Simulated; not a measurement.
# Si2P (quartet): PBE, r2SCAN, PBE0, B3LYP, wB97M-V, B2PLYP, PBE-QIDH, RPA-PBE over vertical spin and charge gaps, cc-pVTZ

Aim: run Si2P (quartet) with these functionals over vertical spin and charge gaps, and hold them against the top wave-function level at the same points.

The runs use an electronic-structure code, Gaussian basis; cc-pVTZ, all electrons in the functionals, frozen cores in the correlation of double hybrids and RPA.

The runs, in order: PBE, r2SCAN, PBE0, B3LYP, wB97M-V, B2PLYP, PBE-QIDH, RPA-PBE, at charge 0, quartet; charge 0, doublet; charge 0, sextet; charge 1, triplet; charge 1, quintet (not every functional at every point).

3 further runs of the same task are left out: 3 set aside as unsound or not needed.

## 1. The geometry

The geometry is a PBE0/def2-TZVP stationary point (not a proven minimum).

3 atoms, charge 0, spin multiplicity 4.

Atoms are counted from 1 here; the program's logs count them from 0.

Bond lengths: Si1–P2 2.159 Å, P2–Si3 2.159 Å. Angles: Si1–P2–Si3 180.0°.

Coordinates:

```xyz
3
PSi2
Si    0.0000    0.0000    2.1595
P     0.0000    0.0000    0.0000
Si    0.0000    0.0000   -2.1595
```

No dispersion term is added; wB97M-V holds VV10 nonlocal correlation. B3LYP takes the VWN-RPA correlation.

The geometry shown and the zero of energy belong to the point charge 0, quartet. The yardstick, UCCSD(T), and other wave-function levels (R restricted, U unrestricted, valence and pair active spaces) come from earlier runs.

## 2. PBE, charge 0, quartet

Contents of in.yaml:

```yaml
crystal:
  periodic: [false, false, false]
  atoms:
    - {symbol: Si, position_ang: [0.000000, 0.000000, 2.159500]}
    - {symbol: P, position_ang: [0.000000, 0.000000, 0.000000]}
    - {symbol: Si, position_ang: [0.000000, 0.000000, -2.159500]}
basis:
  gaussian: {orbitals: cc-pVTZ}
magnetization: {spin_polarized: true, initial_magnetization: 3}
hamiltonian: {xc: {name: PBE}}
output: {orbitals: {seedname: orbitals}}
```

Command:

```bash
$ dft run in.yaml --threads 2 --pin off --events-out ev --progress --plain --max-ram 24576MiB --backend cuda --devices 0, --max-vram 18GiB
```

Standard output, cut to the lines that bear on the results:

```text
Functional definition: PBE
  name "PBE"
  cite "Perdew, Burke & Ernzerhof, Phys. Rev. Lett. 77, 3865 (1996) doi:10.1103/PhysRevLett.77.3865"
  parent pbe
[...]
815 factors; their error is unknown
[...]
mean field -25028.27763469 eV, -919.7722382991 hartree, gradient 8.5e-6 eV, S^2 3.771427; 16 other end points of the search recorded, 0 dependent functions left out
reference -25028.27766409 eV, -919.7722393795 hartree; 23, 20 occupied and 79, 82 virtual orbitals, 815 factors
Total energy: -25028.27766409 eV, -919.7722393795 hartree
```

Wall time 15 s (1 × H100 (card shared with other runs) with 2 threads of AMD EPYC 7R13, shared host); peak host memory 0.78 GiB.

From the report: ⟨S²⟩ of the determinant 3.771 (pure quartet: 3.75).

## 3. PBE, charge 0, doublet

in.yaml: that of step 2 with these lines changed.

```diff
@@ -8,3 +8,3 @@
   gaussian: {orbitals: cc-pVTZ}
-magnetization: {spin_polarized: true, initial_magnetization: 3}
+magnetization: {spin_polarized: true, initial_magnetization: 1}
 hamiltonian: {xc: {name: PBE}}
```

Same command.

Standard output, cut to the lines that bear on the results:

```text
Functional definition: PBE
  name "PBE"
  cite "Perdew, Burke & Ernzerhof, Phys. Rev. Lett. 77, 3865 (1996) doi:10.1103/PhysRevLett.77.3865"
  parent pbe
[...]
815 factors; their error is unknown
[...]
mean field -25029.92289027 eV, -919.8327003265 hartree, gradient 4.6e-6 eV, S^2 0.772186; 9 other end points of the search recorded, 0 dependent functions left out
reference -25029.92291825 eV, -919.8327013545 hartree; 22, 21 occupied and 80, 81 virtual orbitals, 815 factors
Total energy: -25029.92291825 eV, -919.8327013545 hartree
```

Wall time 12 s (1 × H100 (card shared with other runs) with 2 threads of AMD EPYC 7R13, shared host); peak host memory 0.77 GiB.

From the report: ⟨S²⟩ of the determinant 0.772 (pure doublet: 0.75).

From charge 0, quartet: -37.9 kcal/mol.

## 4. PBE, charge 0, sextet

in.yaml: that of step 3 with these lines changed.

```diff
@@ -8,3 +8,3 @@
   gaussian: {orbitals: cc-pVTZ}
-magnetization: {spin_polarized: true, initial_magnetization: 1}
+magnetization: {spin_polarized: true, initial_magnetization: 5}
 hamiltonian: {xc: {name: PBE}}
```

Launched as before.

Standard output, cut to the lines that bear on the results:

```text
Functional definition: PBE
  name "PBE"
  cite "Perdew, Burke & Ernzerhof, Phys. Rev. Lett. 77, 3865 (1996) doi:10.1103/PhysRevLett.77.3865"
  parent pbe
[...]
815 factors; their error is unknown
[...]
mean field -25025.25648734 eV, -919.6612131818 hartree, gradient 1.1e-5 eV, S^2 8.769446; 12 other end points of the search recorded, 0 dependent functions left out
reference -25025.25652168 eV, -919.6612144435 hartree; 24, 19 occupied and 78, 83 virtual orbitals, 815 factors
Total energy: -25025.25652168 eV, -919.6612144435 hartree
```

Run time: 9 s. Hardware: 1 × H100 (card shared with other runs) with 2 threads of AMD EPYC 7R13, shared host; peak host memory 0.77 GiB.

From the report: ⟨S²⟩ of the determinant 8.769 (pure sextet: 8.75).

From charge 0, quartet: +69.7 kcal/mol.

## 5. PBE, charge 1, quintet

in.yaml: that of step 4 with these lines changed.

```diff
@@ -8,3 +8,4 @@
   gaussian: {orbitals: cc-pVTZ}
-magnetization: {spin_polarized: true, initial_magnetization: 5}
+total_charge: 1
+magnetization: {spin_polarized: true, initial_magnetization: 4}
 hamiltonian: {xc: {name: PBE}}
```

Launched as before.

Standard output, cut to the lines that bear on the results:

```text
Functional definition: PBE
  name "PBE"
  cite "Perdew, Burke & Ernzerhof, Phys. Rev. Lett. 77, 3865 (1996) doi:10.1103/PhysRevLett.77.3865"
  parent pbe
[...]
815 factors; their error is unknown
[...]
mean field -25019.29573405 eV, -919.4421595385 hartree, gradient 4.5e-7 eV, S^2 6.017998; 14 other end points of the search recorded, 0 dependent functions left out
reference -25019.29576788 eV, -919.4421607817 hartree; 23, 19 occupied and 79, 83 virtual orbitals, 815 factors
Total energy: -25019.29576788 eV, -919.4421607817 hartree
```

It took 15 s on 1 × H100 (card shared with other runs) with 2 threads of AMD EPYC 7R13, shared host; peak host memory 0.77 GiB.

From the report: ⟨S²⟩ of the determinant 6.018 (pure quintet: 6.00).

From charge 0, quartet: +207.1 kcal/mol.

## 6. r2SCAN, charge 0, quartet

in.yaml: that of step 5 with these lines changed.

```diff
@@ -8,5 +8,3 @@
   gaussian: {orbitals: cc-pVTZ}
-total_charge: 1
-magnetization: {spin_polarized: true, initial_magnetization: 4}
-hamiltonian: {xc: {name: PBE}}
-output: {orbitals: {seedname: orbitals}}
+magnetization: {spin_polarized: true, initial_magnetization: 3}
+hamiltonian: {xc: {name: r2SCAN}}
```

Launched as before.

Standard output, cut to the lines that bear on the results:

```text
Functional definition: r2SCAN
  name "r2SCAN"
  cite "Furness, Kaplan, Ning, Perdew & Sun, J. Phys. Chem. Lett. 11, 8208 (2020) doi:10.1021/acs.jpclett.0c02405"
  cite "Furness, Kaplan, Ning, Perdew & Sun, J. Phys. Chem. Lett. 11, 9248 (2020) doi:10.1021/acs.jpclett.0c03077"
  parent r2scan
[...]
815 factors; their error is unknown
[...]
mean field -25038.23218659 eV, -920.1380613339 hartree, gradient 2.6e-6 eV, S^2 3.800719; 16 other end points of the search recorded, 0 dependent functions left out
reference -25038.23219781 eV, -920.1380617462 hartree; 23, 20 occupied and 79, 82 virtual orbitals, 815 factors
Total energy: -25038.23219781 eV, -920.1380617462 hartree
```

It took 28 s on 1 × H100 (card shared with other runs) with 2 threads of AMD EPYC 7R13, shared host; peak host memory 0.81 GiB.

From the report: ⟨S²⟩ of the determinant 3.801 (pure quartet: 3.75).

## 7. r2SCAN, charge 0, doublet

in.yaml: that of step 6 with these lines changed.

```diff
@@ -8,3 +8,3 @@
   gaussian: {orbitals: cc-pVTZ}
-magnetization: {spin_polarized: true, initial_magnetization: 3}
+magnetization: {spin_polarized: true, initial_magnetization: 1}
 hamiltonian: {xc: {name: r2SCAN}}
```

The command is unchanged.

Standard output, cut to the lines that bear on the results:

```text
Functional definition: r2SCAN
  name "r2SCAN"
  cite "Furness, Kaplan, Ning, Perdew & Sun, J. Phys. Chem. Lett. 11, 8208 (2020) doi:10.1021/acs.jpclett.0c02405"
  cite "Furness, Kaplan, Ning, Perdew & Sun, J. Phys. Chem. Lett. 11, 9248 (2020) doi:10.1021/acs.jpclett.0c03077"
  parent r2scan
[...]
815 factors; their error is unknown
[...]
mean field -25039.75787260 eV, -920.1941292605 hartree, gradient 8.9e-6 eV, S^2 0.803619; 10 other end points of the search recorded, 0 dependent functions left out
reference -25039.75788355 eV, -920.1941296630 hartree; 22, 21 occupied and 80, 81 virtual orbitals, 815 factors
Total energy: -25039.75788355 eV, -920.1941296630 hartree
```

Wall time 12 s (1 × H100 (card shared with other runs) with 2 threads of AMD EPYC 7R13, shared host); peak host memory 0.81 GiB.

From the report: ⟨S²⟩ of the determinant 0.804 (pure doublet: 0.75).

From charge 0, quartet: -35.2 kcal/mol.

## 8. r2SCAN, charge 0, sextet

in.yaml: that of step 7 with these lines changed.

```diff
@@ -8,3 +8,4 @@
   gaussian: {orbitals: cc-pVTZ}
-magnetization: {spin_polarized: true, initial_magnetization: 1}
+magnetization: {spin_polarized: true, initial_magnetization: 5}
 hamiltonian: {xc: {name: r2SCAN}}
+output: {forces: true}
```

Same command.

Standard output:

```text
Functional definition: r2SCAN
  name "r2SCAN"
  cite "Furness, Kaplan, Ning, Perdew & Sun, J. Phys. Chem. Lett. 11, 8208 (2020) doi:10.1021/acs.jpclett.0c02405"
  cite "Furness, Kaplan, Ning, Perdew & Sun, J. Phys. Chem. Lett. 11, 9248 (2020) doi:10.1021/acs.jpclett.0c03077"
  parent r2scan
  parameter k0 = 0.174
  parameter k1 = 0.065
  parameter a1 = 4.9479
  exchange = r2scan_x(k0 = k0, k1 = k1, a1 = a1)
  correlation = r2scan_c
815 factors; their error is unknown
mean field evaluation 1: about -25034.1010 eV, gradient 9.7e0 eV
mean field evaluation 2: about -25030.1416 eV, gradient 2.2e1 eV
mean field evaluation 4: about -25035.3165 eV, gradient 1.3e0 eV
mean field evaluation 8: about -25035.2933 eV, gradient 1.1e-1 eV
mean field evaluation 16: about -25035.2934 eV, gradient 8.3e-5 eV
mean field evaluation 32: about -25034.8480 eV, gradient 1.1e-5 eV
mean field evaluation 64: about -25035.2927 eV, gradient 3.5e-1 eV
mean field evaluation 96: about -25034.0083 eV, gradient 3.0e0 eV
mean field -25035.29337522 eV, -920.0300620081 hartree, gradient 9.6e-6 eV, S^2 8.791948; 13 other end points of the search recorded, 0 dependent functions left out
the calculation of the forces begins
reference -25035.29338678 eV, -920.0300624329 hartree; 24, 19 occupied and 78, 83 virtual orbitals, 815 factors
Total energy: -25035.29338678 eV, -920.0300624329 hartree
Atom 0 at     0.000000     0.000000     2.159500 Å, force     0.000000     0.000000     1.181971 eV/Å
Atom 1 at     0.000000     0.000000     0.000000 Å, force    -0.000000    -0.000000    -0.000000 eV/Å
Atom 2 at     0.000000     0.000000    -2.159500 Å, force    -0.000000     0.000000    -1.181971 eV/Å
Dipole moment:     0.000000    -0.000000    -0.000000 e Å
```

Run time: 12 s. Hardware: 1 × H100 (card shared with other runs) with 2 threads of AMD EPYC 7R13, shared host; peak host memory 0.8 GiB.

From the report: ⟨S²⟩ of the determinant 8.792 (pure sextet: 8.75).

From charge 0, quartet: +67.8 kcal/mol.

## 9. r2SCAN, charge 1, quintet

in.yaml: that of step 8 with these lines changed.

```diff
@@ -8,3 +8,4 @@
   gaussian: {orbitals: cc-pVTZ}
-magnetization: {spin_polarized: true, initial_magnetization: 5}
+total_charge: 1
+magnetization: {spin_polarized: true, initial_magnetization: 4}
 hamiltonian: {xc: {name: r2SCAN}}
```

Launched as before.

Standard output:

```text
Functional definition: r2SCAN
  name "r2SCAN"
  cite "Furness, Kaplan, Ning, Perdew & Sun, J. Phys. Chem. Lett. 11, 8208 (2020) doi:10.1021/acs.jpclett.0c02405"
  cite "Furness, Kaplan, Ning, Perdew & Sun, J. Phys. Chem. Lett. 11, 9248 (2020) doi:10.1021/acs.jpclett.0c03077"
  parent r2scan
  parameter k0 = 0.174
  parameter k1 = 0.065
  parameter a1 = 4.9479
  exchange = r2scan_x(k0 = k0, k1 = k1, a1 = a1)
  correlation = r2scan_c
815 factors; their error is unknown
mean field evaluation 1: about -25024.4923 eV, gradient 2.4e1 eV
mean field evaluation 2: about -25003.6074 eV, gradient 5.1e1 eV
mean field evaluation 4: about -25029.1813 eV, gradient 1.4e0 eV
mean field evaluation 8: about -25029.1976 eV, gradient 3.1e-2 eV
mean field evaluation 16: about -25029.1481 eV, gradient 5.0e-5 eV
mean field evaluation 32: about -25026.2094 eV, gradient 8.9e0 eV
mean field evaluation 64: about -25029.0053 eV, gradient 8.6e-1 eV
mean field evaluation 96: about -25027.3175 eV, gradient 7.8e-1 eV
mean field evaluation 128: about -25028.9924 eV, gradient 1.1e0 eV
mean field -25029.14810883 eV, -919.8042276336 hartree, gradient 1.3e-6 eV, S^2 6.039370; 11 other end points of the search recorded, 0 dependent functions left out
the calculation of the forces begins
reference -25029.14812134 eV, -919.8042280935 hartree; 23, 19 occupied and 79, 83 virtual orbitals, 815 factors
Total energy: -25029.14812134 eV, -919.8042280935 hartree
Atom 0 at     0.000000     0.000000     2.159500 Å, force     0.000000     0.000000     0.056215 eV/Å
Atom 1 at     0.000000     0.000000     0.000000 Å, force    -0.000000    -0.000000    -0.000000 eV/Å
Atom 2 at     0.000000     0.000000    -2.159500 Å, force     0.000000     0.000000    -0.056215 eV/Å
Dipole moment:     0.000000    -0.000000    -0.000000 e Å
```

Run time: 19 s. Hardware: 1 × H100 (card shared with other runs) with 2 threads of AMD EPYC 7R13, shared host; peak host memory 0.8 GiB.

From the report: ⟨S²⟩ of the determinant 6.039 (pure quintet: 6.00).

From charge 0, quartet: +209.5 kcal/mol.

## 10. PBE0, charge 0, quartet

in.yaml: that of step 9 with these lines changed.

```diff
@@ -8,5 +8,4 @@
   gaussian: {orbitals: cc-pVTZ}
-total_charge: 1
-magnetization: {spin_polarized: true, initial_magnetization: 4}
-hamiltonian: {xc: {name: r2SCAN}}
-output: {forces: true}
+magnetization: {spin_polarized: true, initial_magnetization: 3}
+hamiltonian: {xc: {name: PBE0}}
+output: {orbitals: {seedname: orbitals}}
```

Launched as before.

Standard output, cut to the lines that bear on the results:

```text
Functional definition: PBE0
  name "PBE0"
  cite "Adamo & Barone, J. Chem. Phys. 110, 6158 (1999) doi:10.1063/1.478522"
  cite "Perdew, Burke & Ernzerhof, Phys. Rev. Lett. 77, 3865 (1996) doi:10.1103/PhysRevLett.77.3865"
  parent pbe
[...]
852 factors; their error is unknown
[...]
mean field -25030.17313965 eV, -919.8418968216 hartree, gradient 2.7e-6 eV, S^2 3.796634; 3 other end points of the search recorded, 0 dependent functions left out
reference -25030.17316193 eV, -919.8418976404 hartree; 23, 20 occupied and 79, 82 virtual orbitals, 852 factors
Total energy: -25030.17316193 eV, -919.8418976404 hartree
```

It took 8 s on 1 × H100 (card shared with other runs) with 2 threads of AMD EPYC 7R13, shared host; peak host memory 0.79 GiB.

From the report: ⟨S²⟩ of the determinant 3.797 (pure quartet: 3.75).

## 11. PBE0, charge 0, doublet

in.yaml: that of step 10 with these lines changed.

```diff
@@ -8,3 +8,3 @@
   gaussian: {orbitals: cc-pVTZ}
-magnetization: {spin_polarized: true, initial_magnetization: 3}
+magnetization: {spin_polarized: true, initial_magnetization: 1}
 hamiltonian: {xc: {name: PBE0}}
```

The command is unchanged.

Standard output, cut to the lines that bear on the results:

```text
Functional definition: PBE0
  name "PBE0"
  cite "Adamo & Barone, J. Chem. Phys. 110, 6158 (1999) doi:10.1063/1.478522"
  cite "Perdew, Burke & Ernzerhof, Phys. Rev. Lett. 77, 3865 (1996) doi:10.1103/PhysRevLett.77.3865"
  parent pbe
[...]
852 factors; their error is unknown
[...]
mean field -25031.73040119 eV, -919.8991251273 hartree, gradient 3.3e-5 eV, S^2 0.812748; 3 other end points of the search recorded, 0 dependent functions left out
reference -25031.73042245 eV, -919.8991259086 hartree; 22, 21 occupied and 80, 81 virtual orbitals, 852 factors
Total energy: -25031.73042245 eV, -919.8991259086 hartree
```

Run time: 13 s. Hardware: 1 × H100 (card shared with other runs) with 2 threads of AMD EPYC 7R13, shared host; peak host memory 0.78 GiB.

From the report: ⟨S²⟩ of the determinant 0.813 (pure doublet: 0.75).

From charge 0, quartet: -35.9 kcal/mol.

## 12. PBE0, charge 0, sextet

in.yaml: that of step 11 with these lines changed.

```diff
@@ -8,4 +8,4 @@
   gaussian: {orbitals: cc-pVTZ}
-magnetization: {spin_polarized: true, initial_magnetization: 1}
+magnetization: {spin_polarized: true, initial_magnetization: 5}
 hamiltonian: {xc: {name: PBE0}}
-output: {orbitals: {seedname: orbitals}}
+output: {forces: true, orbitals: {seedname: orbitals}}
```

Launched as before.

Standard output, cut to the lines that bear on the results:

```text
Functional definition: PBE0
  name "PBE0"
  cite "Adamo & Barone, J. Chem. Phys. 110, 6158 (1999) doi:10.1063/1.478522"
  cite "Perdew, Burke & Ernzerhof, Phys. Rev. Lett. 77, 3865 (1996) doi:10.1103/PhysRevLett.77.3865"
  parent pbe
[...]
852 factors; their error is unknown
[...]
mean field -25027.19887566 eV, -919.7325946357 hartree, gradient 1.3e-5 eV, S^2 8.797339; 10 other end points of the search recorded, 0 dependent functions left out
[...]
reference -25027.19890158 eV, -919.7325955883 hartree; 24, 19 occupied and 78, 83 virtual orbitals, 852 factors
Total energy: -25027.19890158 eV, -919.7325955883 hartree
Atom 0 at     0.000000     0.000000     2.159500 Å, force    -0.000000     0.000000     1.224024 eV/Å
Atom 1 at     0.000000     0.000000     0.000000 Å, force     0.000000     0.000000    -0.000000 eV/Å
Atom 2 at     0.000000     0.000000    -2.159500 Å, force     0.000000    -0.000000    -1.224024 eV/Å
Dipole moment:     0.000000    -0.000000    -0.000000 e Å
```

Wall time 12 s (1 × H100 (card shared with other runs) with 2 threads of AMD EPYC 7R13, shared host); peak host memory 0.79 GiB.

From the report: ⟨S²⟩ of the determinant 8.797 (pure sextet: 8.75).

From charge 0, quartet: +68.6 kcal/mol.

## 13. B3LYP, charge 0, quartet

in.yaml: that of step 12 with these lines changed.

```diff
@@ -8,4 +8,3 @@
   gaussian: {orbitals: cc-pVTZ}
-magnetization: {spin_polarized: true, initial_magnetization: 5}
-hamiltonian: {xc: {name: PBE0}}
-output: {forces: true, orbitals: {seedname: orbitals}}
+magnetization: {spin_polarized: true, initial_magnetization: 3}
+hamiltonian: {xc: {name: B3LYP}}
```

Launched as before.

Standard output, cut to the lines that bear on the results:

```text
Functional definition: B3LYP
  name "B3LYP"
  cite "Stephens, Devlin, Chabalowski & Frisch, J. Phys. Chem. 98, 11623 (1994) doi:10.1021/j100096a001"
  cite "Becke, Phys. Rev. A 38, 3098 (1988) doi:10.1103/PhysRevA.38.3098"
  cite "Lee, Yang & Parr, Phys. Rev. B 37, 785 (1988) doi:10.1103/PhysRevB.37.785"
  cite "Vosko, Wilk & Nusair, Can. J. Phys. 58, 1200 (1980) doi:10.1139/p80-159"
[...]
836 factors; their error is unknown
[...]
mean field -25041.68209489 eV, -920.2648431254 hartree, gradient 6.6e-6 eV, S^2 3.779075; 9 other end points of the search recorded, 0 dependent functions left out
reference -25041.68229379 eV, -920.2648504349 hartree; 23, 20 occupied and 79, 82 virtual orbitals, 836 factors
Total energy: -25041.68229379 eV, -920.2648504349 hartree
```

Wall time 22 s (1 × H100 (card shared with other runs) with 2 threads of AMD EPYC 7R13, shared host); peak host memory 0.78 GiB.

From the report: ⟨S²⟩ of the determinant 3.779 (pure quartet: 3.75).

## 14. B3LYP, charge 0, doublet

in.yaml: that of step 13 with these lines changed.

```diff
@@ -8,3 +8,3 @@
   gaussian: {orbitals: cc-pVTZ}
-magnetization: {spin_polarized: true, initial_magnetization: 3}
+magnetization: {spin_polarized: true, initial_magnetization: 1}
 hamiltonian: {xc: {name: B3LYP}}
```

Launched as before.

Standard output, cut to the lines that bear on the results:

```text
Functional definition: B3LYP
  name "B3LYP"
  cite "Stephens, Devlin, Chabalowski & Frisch, J. Phys. Chem. 98, 11623 (1994) doi:10.1021/j100096a001"
  cite "Becke, Phys. Rev. A 38, 3098 (1988) doi:10.1103/PhysRevA.38.3098"
  cite "Lee, Yang & Parr, Phys. Rev. B 37, 785 (1988) doi:10.1103/PhysRevB.37.785"
  cite "Vosko, Wilk & Nusair, Can. J. Phys. 58, 1200 (1980) doi:10.1139/p80-159"
[...]
836 factors; their error is unknown
[...]
mean field -25043.38076948 eV, -920.3272682653 hartree, gradient 1.7e-5 eV, S^2 0.790375; 2 other end points of the search recorded, 0 dependent functions left out
reference -25043.38096349 eV, -920.3272753951 hartree; 22, 21 occupied and 80, 81 virtual orbitals, 836 factors
Total energy: -25043.38096349 eV, -920.3272753951 hartree
```

Run time: 8.5 s. Hardware: 1 × H100 (card shared with other runs) with 2 threads of AMD EPYC 7R13, shared host; peak host memory 0.78 GiB.

From the report: ⟨S²⟩ of the determinant 0.790 (pure doublet: 0.75).

From charge 0, quartet: -39.2 kcal/mol.

## 15. B3LYP, charge 0, sextet

in.yaml: that of step 14 with these lines changed.

```diff
@@ -8,3 +8,3 @@
   gaussian: {orbitals: cc-pVTZ}
-magnetization: {spin_polarized: true, initial_magnetization: 1}
+magnetization: {spin_polarized: true, initial_magnetization: 5}
 hamiltonian: {xc: {name: B3LYP}}
```

The command is unchanged.

Standard output, cut to the lines that bear on the results:

```text
Functional definition: B3LYP
  name "B3LYP"
  cite "Stephens, Devlin, Chabalowski & Frisch, J. Phys. Chem. 98, 11623 (1994) doi:10.1021/j100096a001"
  cite "Becke, Phys. Rev. A 38, 3098 (1988) doi:10.1103/PhysRevA.38.3098"
  cite "Lee, Yang & Parr, Phys. Rev. B 37, 785 (1988) doi:10.1103/PhysRevB.37.785"
  cite "Vosko, Wilk & Nusair, Can. J. Phys. 58, 1200 (1980) doi:10.1139/p80-159"
[...]
836 factors; their error is unknown
[...]
mean field -25038.52088887 eV, -920.1486709471 hartree, gradient 2.4e-6 eV, S^2 8.778301; 11 other end points of the search recorded, 0 dependent functions left out
reference -25038.52110229 eV, -920.1486787898 hartree; 24, 19 occupied and 78, 83 virtual orbitals, 836 factors
Total energy: -25038.52110229 eV, -920.1486787898 hartree
```

It took 9.5 s on 1 × H100 (card shared with other runs) with 2 threads of AMD EPYC 7R13, shared host; peak host memory 0.79 GiB.

From the report: ⟨S²⟩ of the determinant 8.778 (pure sextet: 8.75).

From charge 0, quartet: +72.9 kcal/mol.

[end of part 1 of 2]
